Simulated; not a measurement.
# AlPN (quartet): correlated methods under varied settings at a displaced geometry (v2)

Aim: run AlPN (quartet) at one geometry under a spread of methods and options, and see what each costs and gives.

Method: the settings change from run to run; program: unnamed code, Gaussian basis.

43 further runs of the same task are left out: 17 for a known fault of the program, 10 that didn't finish, 16 set aside as unsound or not needed.

**1. What is computed**

The geometry is a PBE0/def2-TZVP stationary point (not a proven minimum) with its atoms shifted at random (size 0.100 Å).

3 atoms, charge 0, spin multiplicity 4.

Atoms are counted from 1 here; the program's logs count them from 0.

Bond lengths: Al1–P2 2.354 Å, Al1–N3 1.780 Å, P2–N3 1.708 Å. Angles: P2–Al1–N3 46.3°, Al1–P2–N3 48.9°, Al1–N3–P2 84.9°.

**2. BCCD(T) on ROHF/6-31G**

File in.yaml:

```yaml
crystal:
  periodic: [false, false, false]
  atoms:
    - {symbol: Al, position_ang: [0.088143, 0.254525, 1.248670]}
    - {symbol: P, position_ang: [-0.076732, 0.246608, -1.099469]}
    - {symbol: N, position_ang: [-0.000111, -1.035637, 0.025963]}
basis:
  gaussian: {orbitals: 6-31G}
magnetization: {spin_polarized: false, initial_magnetization: 3}
correlation: {method: bccd_t, electrons: all}
output: {forces: true}
```

Launch:

```sh
$ dft run in.yaml --threads 1 --pin off --events-out ev --progress --plain --max-ram 2393MiB
```

Output (excerpt; [...] marks lines left out):

```text
Functional definition: HF
  name "HF"
  cite "Fock, Z. Phys. 61, 126 (1930) doi:10.1007/BF01340294"
  parent pbe
[...]
410 factors; integrals over basis functions are off by at most 8.3e-5 eV
[...]
mean field -17330.67148644 eV, -636.8904299755 hartree, gradient 2.9e-6 eV, S^2 3.750000; 11 other end points of the search recorded, 0 dependent functions left out
[...]
determinant -17330.67148644 eV, -636.8904299755 hartree, with singles and doubles -17336.39533307 eV, -637.1007774595 hartree
determinant -17329.77426444 eV, -636.8574576753 hartree, with singles and doubles -17334.67598382 eV, -637.0375925400 hartree
[...]
reference -17330.67148644 eV, -636.8904299755 hartree; 19, 16 occupied and 16, 19 virtual orbitals, 410 factors
second order -5.15927899 eV of doubles, -0.19516859 eV of singles
cycle   1  -5.66239944 eV  change    6.1e-2 eV  update   2.6e-2
[...]
cycle  20  -5.68487070 eV  change   -4.6e-8 eV  update   3.8e-7
perturbative correction -0.31361303 eV, -0.0115250664 hartree
[...]
Total energy: -17336.66997017 eV, -637.1108701866 hartree
Atom 0 at     0.088143     0.254525     1.248670 Å, force     0.183734     0.925740     2.592336 eV/Å
Atom 1 at    -0.076732     0.246608    -1.099469 Å, force    -0.278526     2.633648    -4.037150 eV/Å
Atom 2 at    -0.000111    -1.035637     0.025963 Å, force     0.094792    -3.559389     1.444815 eV/Å
Dipole moment:     0.047664     0.450666     0.666896 e Å
```

It took 19 s on 1 thread of Arm Neoverse V1, shared host.

From the report: correlation -5.9985 eV; largest double amplitude 0.06.

**3. BCCD(T) on ROHF/cc-pVDZ**

Changes to in.yaml since step 2:

```diff
@@ -7,5 +7,4 @@
 basis:
-  gaussian: {orbitals: 6-31G}
+  gaussian: {orbitals: cc-pVDZ, point_charges: [{charge: -1.00, position_ang: [3.736, 0.706, 0.717]}]}
 magnetization: {spin_polarized: false, initial_magnetization: 3}
-correlation: {method: bccd_t, electrons: all}
-output: {forces: true}
+correlation: {method: bccd_t, electrons: valence}
```

Launched as before.

Output (excerpt; [...] marks lines left out):

```text
Functional definition: HF
  name "HF"
  cite "Fock, Z. Phys. 61, 126 (1930) doi:10.1007/BF01340294"
  parent pbe
[...]
510 factors; integrals over basis functions are off by at most 9.7e-4 eV
[...]
mean field -17334.33898825 eV, -637.0252081813 hartree, gradient 3.2e-6 eV, S^2 3.750000; 11 other end points of the search recorded, 0 dependent functions left out
[...]
reference -17334.33898825 eV, -637.0252081813 hartree; 8, 5 occupied and 31, 34 virtual orbitals, 510 factors
second order -8.24194298 eV of doubles, -0.22392762 eV of singles
cycle   1  -8.76680828 eV  change    3.9e-2 eV  update   2.0e-2
[...]
cycle  13  -8.78513812 eV  change    1.4e-6 eV  update   1.3e-5
perturbative correction -0.47729063 eV, -0.0175401071 hartree
Total energy: -17343.60141700 eV, -637.3655961595 hartree
```

Run time: 6.5 s. Hardware: 1 thread of Arm Neoverse V1, shared host.

From the report: correlation -9.2624 eV; largest double amplitude 0.04.

(Continued in part 2 of 3.)
